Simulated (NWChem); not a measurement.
# r2SCAN/aug-cc-pVDZ run of COF2 (carbonyl fluoride)

Aim: the vertical singlet–triplet gap of COF2 (carbonyl fluoride) at r2SCAN/aug-cc-pVDZ, from 2 runs. 

The calculation is run with NWChem 7.3.0.

1 further run of the same task is left out (set aside as unsound or not needed). Runs told in other sessions of the task aren't counted.

**The experiment to reproduce.**

From NIST CCCBDB, for the gas: dipole moment 0.95 D.

The results are compared with them further down.

## (1) The structure to begin with

COF2: 4 atoms, total charge 0, spin state singlet. SMILES: `O=C(F)F`. The shape is that of a PBE0-D4/def2-TZVP optimisation.

Bond lengths: O1–C2 1.169 Å, C2–F3 1.309 Å, C2–F4 1.309 Å. Angles: O1–C2–F3 126.1°, O1–C2–F4 126.1°, F3–C2–F4 107.8°.

## (2) Energy and forces at r2SCAN/aug-cc-pVDZ

Contents of input.nw:

```
start input
memory 2200 mb

geometry units angstroms noautosym nocenter noautoz
  O     -1.242660    -0.157400     0.153910
  C     -0.091830    -0.011630     0.011370
  F      0.845490    -0.826670     0.424670
  F      0.488990     0.995700    -0.589960
end

basis spherical bse
  * library aug-cc-pVDZ
end

dft
  xc r2scan
  grid fine
  convergence energy 1e-08
  maxiter 100
  mulliken
end

task dft gradient
```

Run with:

```
$ nwchem input.nw > input.out
```

Log:

```text
[...]
          Wavefunction type:  closed shell.
          No. of atoms     :     4
          No. of electrons :    32
[...]
          Charge           :     0
          Spin multiplicity:     1
[...]
          AO basis - number of functions:    92
[...]
              XC Information
              --------------
                      r^2SCAN Method XC Functional
               r^2SCAN metaGGA Exchange Functional  1.000
                     r^2SCAN Correlation Potential  1.000
[...]
 d= 0,ls=0.0,diis     1   -312.7441340260 -4.33D+02  1.96D-02  1.70D+00     2.9
[...]
 d= 0,ls=0.0,diis     8   -312.9251888481 -3.87D-09  9.36D-07  3.32D-08    18.3
         Total DFT energy =     -312.925188848069
      One electron energy =     -670.563253361972
           Coulomb energy =      272.279015654071
    Exchange-Corr. energy =      -34.777382782738
 Nuclear repulsion energy =      120.136431642570
[...]
      Total Density - Mulliken Population Analysis
     ---------------------------------------------
    Atom       Charge   Shell Charges
 -----------   ------   -------------------------------------------------------
    1 O    8     8.31   2.01  0.86  0.95  0.11  2.82  1.47  0.05  0.02  0.03
    2 C    6     5.04   2.02  0.68  0.04 -0.04  1.94  0.05 -0.01  0.34  0.01
    3 F    9     9.33   2.01  0.90  1.03  0.12  3.33  1.84  0.08  0.01  0.02
    4 F    9     9.33   2.01  0.90  1.03  0.12  3.33  1.84  0.08  0.01  0.02
[...]
  wavefunction    = closed shell
                         DFT ENERGY GRADIENTS
    atom               coordinates                        gradient
                 x          y          z           x          y          z
   1 O      -2.348287  -0.297443   0.290848    0.025816   0.003270  -0.003197
   2 C      -0.173534  -0.021978   0.021486   -0.003581  -0.000451   0.000442
   3 F       1.597744  -1.562180   0.802510   -0.013533   0.010940  -0.005498
   4 F       0.924057   1.881600  -1.114863   -0.008703  -0.013759   0.008253
[...]
```

It took 31 s on 1 thread of Intel Xeon Platinum 8259CL at 2.50GHz (Skylake/Cascade Lake), shared host; peak memory 0.11 GiB.

## (3) The triplet: the energy at U-r2SCAN/aug-cc-pVDZ

Contents of cf2o.xyz:

```xyz
4
CF2O
O     -1.242660    -0.157400     0.153910
C     -0.091830    -0.011630     0.011370
F      0.845490    -0.826670     0.424670
F      0.488990     0.995700    -0.589960
```

Contents of run.py:

```python
from ase.io import read
from ase.calculators.nwchem import NWChem

system = read('cf2o.xyz')

calc = NWChem(
    label='cf2o',
    theory='dft',
    memory='2200 mb',
    basis='aug-cc-pVDZ',
    basispar='spherical bse',
    dft={'xc': 'r2scan', 'mult': '3', 'grid': 'fine', 'convergence': 'energy 1e-08', 'iterations': '100', 'mulliken': None},
    task='energy',
)
system.calc = calc

print(f"energy = {system.get_potential_energy():.6f} eV")
```

Run with:

```
$ export ASE_NWCHEM_COMMAND="nwchem PREFIX.nwi > PREFIX.nwo"
$ python run.py
```

Log:

```text
energy = -8508.521189 eV
```

The calculator wrote cf2o.nwi:

```
title "cf2o"

permanent_dir cf2o

scratch_dir cf2o

start cf2o

geometry units angstrom nocenter noautosym noautoz
  O  -1.2426600000000001e+00 -1.5740000000000001e-01 1.5390999999999999e-01
  C  -9.1829999999999995e-02 -1.1630000000000000e-02 1.1370000000000000e-02
  F  8.4548999999999996e-01 -8.2667000000000002e-01 4.2466999999999999e-01
  F  4.8898999999999998e-01 9.9570000000000003e-01 -5.8996000000000004e-01
end

memory 2200 mb

basis spherical bse noprint
   * library aug-cc-pVDZ
end

dft
  xc r2scan
  mult 3
  grid fine
  convergence energy 1e-08
  iterations 100
  mulliken
end

task dft energy
```

cf2o.nwo:

```text
Northwest Computational Chemistry Package (NWChem) 7.3.0
             --------------------------------------------------------

           Job information
           ---------------

    nwchem branch   = 7.3.0
    use scalapack   = T
    input           = cf2o.nwi
    prefix          = cf2o.
    data base       = cf2o/cf2o.db
    status          = startup
    nproc           =        1

           Memory information
           ------------------

    heap     =     72089596 doubles =      550.0 Mbytes
    stack    =     72089601 doubles =      550.0 Mbytes
    global   =    144179200 doubles =     1100.0 Mbytes (distinct from heap & stack)
    total    =    288358397 doubles =     2200.0 Mbytes
    verify   = yes
    hardfail = no

           Directory information
           ---------------------

  0 permanent = cf2o
  0 scratch   = cf2o

[... 86 lines left out ...]
  convergence criterion.
[... 17 lines left out ...]
          Convergence on gradient requested:  5.00D-04
[... 23 lines left out ...]
          Convergence aids based upon iterative change in
[... 28 lines left out ...]
 1-e energy   =    -670.303316
[... 51 lines left out ...]
         Total DFT energy =     -312.682388976439
[... 2 lines left out ...]
    Exchange-Corr. energy =      -34.836962293367
[... 652 lines left out ...]
                     DFT Final Beta Molecular Orbital Analysis
[... 728 lines left out ...]
   alpha     91     92
    beta     91     92
 overlap   0.997  0.997

     --------------------------
     Expectation value of S2:
     --------------------------
      <S2> =      2.0081 (Exact =     2.0000)

 center of mass
 --------------
 x =   0.12527565 y =   0.01586827 z =  -0.01552144

 moments of inertia (a.u.)
 ------------------
         152.221939982476           3.299966415425           6.053084377467
           3.299966415425         189.441654812792          65.044203396176
           6.053084377467          65.044203396176         267.280491253816

     Multipole analysis of the density
     ---------------------------------

     L   x y z        total         alpha         beta         nuclear
     -   - - -        -----         -----         ----         -------
     0   0 0 0     -0.000000    -17.000000    -15.000000     32.000000

     1   1 0 0     -0.120721     -0.463223     -2.526216      2.868717
[... 8 lines of this table left out ...]
     2   0 0 2    -14.955645    -17.256548    -15.361077     17.661979

 Task  times  cpu:       35.1s     wall:       35.1s
 Total times  cpu:       35.2s     wall:       35.2s
```

It took 37 s on 1 thread of Intel Xeon Platinum 8259CL at 2.50GHz (Skylake/Cascade Lake), shared host; peak memory 0.11 GiB.

## (4) What came out

Level: r2SCAN/aug-cc-pVDZ.

```
                                        quantity          value
                           singlet: total energy  -312.92519 Eh
                          singlet: dipole moment         1.13 D
                            singlet: HOMO energy       -8.93 eV
                            singlet: LUMO energy       -1.42 eV
                          singlet: HOMO–LUMO gap        7.51 eV
               singlet: largest force on an atom     1.348 eV/Å
                           triplet: total energy  -312.68239 Eh
                          triplet: dipole moment         0.31 D
     triplet: HOMO energy (highest over α and β)       -2.38 eV
                                   triplet: ⟨S²⟩          2.008
vertical energy of the triplet above the singlet       6.607 eV
```

At this shape the triplet lies 6.61 eV (637 kJ/mol) above the singlet. The largest force (singlet) is 1.35 eV/Å: the shape isn't a stationary point for this species at this level. At r2SCAN/aug-cc-pVDZ: Experiment gives 0.95 D for the dipole moment (NIST CCCBDB), so the computed value is 0.18 D (19 %) too high. Mulliken charges (triplet) run from -0.33 on F3 to +0.81 on C2; in a basis this large or diffuse they mean little.
